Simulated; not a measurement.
# NH (imidogen) at RPA@PBE0/aug-cc-pVTZ

Aim: the vertical electron affinity of NH (imidogen) at RPA@PBE0/aug-cc-pVTZ, from 2 runs. 

The results are computed with an electronic-structure code.

44 further runs of the same task are left out: 44 set aside as unsound or not needed.

**Experimental background.**

Q: What is the bond length?
A: The isotope-independent Born–Oppenheimer equilibrium distance is 103.606721 ± 0.000013 pm, derived from a Dunham analysis of rotational and ro-vibrational data for NH, ¹⁵NH, ND and ¹⁵ND [1].

Q: What are the rotational constants of ¹⁵ND?
A: Millimetre and submillimetre-wave spectroscopy of a discharge in ¹⁵N₂, D₂ and argon, in a cell cooled by liquid nitrogen, gives B₀ = 261083.4809 ± 0.0096 MHz and B₁ = 253597.797 ± 0.024 MHz, with 1σ statistical errors [1]. Zero-point motion places B₀ about 1.4 % below the equilibrium constant, as half the step from B₀ to B₁ shows.

Q: How large is the spin-spin splitting?
A: For ¹⁵ND in v = 0, the same spectra give the electron spin-spin parameter λ₀ = 27544.852 ± 0.022 MHz [1]; the zero-field splitting D is 2λ.

Q: What are the hyperfine constants?
A: In v = 0 of ¹⁵ND, the Fermi contact constants b_F are −26.519 ± 0.020 MHz for ¹⁵N and −10.062 ± 0.021 MHz for D, and the dipolar constants c are 95.154 ± 0.056 MHz and 14.236 ± 0.078 MHz [1]. The deuterium quadrupole coupling eQq is 0.271 ± 0.093 MHz [1], so its 1σ error is about a third of the value.

Q: Where does NH emit?
A: A peak at 336.0 nm in the optical emission of an Ar/H₂/N₂ hollow cathode discharge is attributed, with reference to earlier work, to the A ³Π–X ³Σ⁻ band [2]. It is the position of an emission band, not a vertical excitation energy.

Sources

[1] "The rotational spectrum of $^{15}$ND. Isotopic-independent Dunham-type analysis of the imidogen radical" (2018, arXiv:1811.02370)
[2] "Generation of Ammonia in a Pulsed Hollow Cathode Discharge Operated in an Ar/H2/N2 Gas Mixture Detected by Fourier Transform Infrared" (2024, doi:10.1021/acssuschemeng.4c08054)

This is context; the session makes no direct comparison.

## (1) Starting point

The species is NH (2 atoms), meant as a triplet with charge 0. As SMILES, `[NH]`. Geometry: the measured bond length.

Bond lengths: N1–H2 1.036 Å.

## (2) A single-point energy at RPA@PBE0/aug-cc-pVTZ

The input, run.yaml:

```yaml
crystal:
  periodic: [false, false, false]
  atoms:
    - {symbol: "N", position_ang: [0.000000, 0.000000, 0.000000]}
    - {symbol: H, position_ang: [0.000000, 0.000000, 1.036210]}
basis:
  gaussian: {orbitals: aug-cc-pVTZ}
total_charge: 0
magnetization: {spin_polarized: true, initial_magnetization: 2}
hamiltonian: {xc: {name: PBE0}}
correlation: {method: rpa, frozen_orbitals: {H: 0, "N": 1}}
accuracy: high
```

Run with:

```bash
$ dft run run.yaml --threads 1 --pin off --max-ram 3480MiB --events-out events.jsonl --progress --plain --runs-dir runs
```

Standard output:

```text
Warning: RAYON_NUM_THREADS=1 ignored (pool sized by the plan → 1); use --threads N
Functional definition: PBE0
  name "PBE0"
  parameter a = 0.25
  parameter kappa = 0.804
  parameter beta = 0.06672455060314922
  exchange = (1 - a)*pbe_x(kappa = kappa, mu = beta*pi^2/3) + a*exact_x
  correlation = pbe_c(beta = beta)
897 factors; integrals over basis functions are off by at most 3.1e-9 eV
mean field evaluation 1: about -1500.7179 eV, gradient 1.4e1 eV
mean field evaluation 2: about -1500.7174 eV, gradient 1.4e1 eV
mean field evaluation 4: about -1501.5025 eV, gradient 8.4e-1 eV
mean field evaluation 8: about -1501.5059 eV, gradient 3.1e-3 eV
mean field evaluation 16: about -1501.5059 eV, gradient 2.3e-7 eV
mean field -1501.50589148 eV, -55.1793237546 hartree, gradient 2.5e-8 eV, S^2 2.006419; 0 other end points of the search recorded, 0 dependent functions left out
1 core orbitals not correlated: weight in the atoms' cores, before any rotation towards them, 1.000 or more for the frozen orbitals, at most 0.000 for the correlated occupied ones
reference -1496.04271509 eV, -54.9785557253 hartree; 4, 2 occupied and 64, 66 virtual orbitals, 897 factors
Total energy: -1502.67815974 eV, -55.2224038186 hartree
```

Run time: 2 s. Hardware: 1 thread of Arm Neoverse V1, shared host; peak memory 0.16 GiB.

## (3) The doublet anion

The input, in.yaml:

```yaml
crystal:
  periodic: [false, false, false]
  atoms:
    - {symbol: N, position_ang: [0.000000, 0.000000, 0.000000]}
    - {symbol: H, position_ang: [0.000000, 0.000000, 1.036210]}
basis:
  gaussian:
    orbitals: aug-cc-pVTZ
hamiltonian:
  xc: pbe0
total_charge: -1
correlation:
  method: rpa
  frozen_orbitals: {H: 0, "N": 1}
accuracy: high
magnetization:
  spin_polarized: true
  initial_magnetization: 1
```

Run with:

```bash
$ dft run in.yaml --threads 1 --pin off --max-ram 3480MiB --events-out events.jsonl --progress --plain --runs-dir runs
```

Standard output:

```text
Warning: RAYON_NUM_THREADS=1 ignored (pool sized by the plan → 1); use --threads N
Functional definition: PBE0
  name "PBE0"
  parameter a = 0.25
  parameter kappa = 0.804
  parameter beta = 0.06672455060314922
  exchange = (1 - a)*pbe_x(kappa = kappa, mu = beta*pi^2/3) + a*exact_x
  correlation = pbe_c(beta = beta)
897 factors; integrals over basis functions are off by at most 3.1e-9 eV
mean field evaluation 1: about -1494.2711 eV, gradient 3.2e1 eV
mean field evaluation 2: about -1494.1370 eV, gradient 3.2e1 eV
mean field evaluation 4: about -1499.7996 eV, gradient 1.9e1 eV
mean field evaluation 8: about -1501.7435 eV, gradient 4.1e-1 eV
mean field evaluation 16: about -1501.7463 eV, gradient 4.7e-4 eV
mean field evaluation 32: about -1500.9136 eV, gradient 2.2e-2 eV
mean field evaluation 64: about -1501.0112 eV, gradient 1.5e0 eV
mean field evaluation 96: about -1499.4101 eV, gradient 2.1e1 eV
mean field evaluation 128: about -1501.5910 eV, gradient 6.5e0 eV
mean field -1501.74627948 eV, -55.1881578507 hartree, gradient 1.8e-8 eV, S^2 0.758672; 8 other end points of the search recorded, 0 dependent functions left out
1 core orbitals not correlated: weight in the atoms' cores, before any rotation towards them, 1.000 or more for the frozen orbitals, at most 0.000 for the correlated occupied ones
reference -1494.52673615 eV, -54.9228445271 hartree; 4, 3 occupied and 64, 65 virtual orbitals, 897 factors
Total energy: -1503.06253688 eV, -55.2365294180 hartree
```

Run time: 8.7 s. Hardware: 1 thread of Arm Neoverse V1, shared host; peak memory 0.17 GiB.

## (4) Results

Level: RPA@PBE0/aug-cc-pVTZ, 1 core orbital frozen.

| quantity | value |
| --- | --- |
| triplet NH: total energy | -55.22240 Eh |
| triplet NH: RPA correlation energy (valence) | -243.8 mEh |
| triplet NH: ⟨S²⟩ of the reference determinant | 2.006 |
| doublet anion: total energy | -55.23653 Eh |
| doublet anion: RPA correlation energy (valence) | -313.7 mEh |
| doublet anion: ⟨S²⟩ of the reference determinant | 0.759 |
| vertical electron affinity (to the doublet anion) | 0.384 eV |

**Reading.** At fixed nuclei the extra electron is bound by 0.38 eV (8.9 kcal/mol).
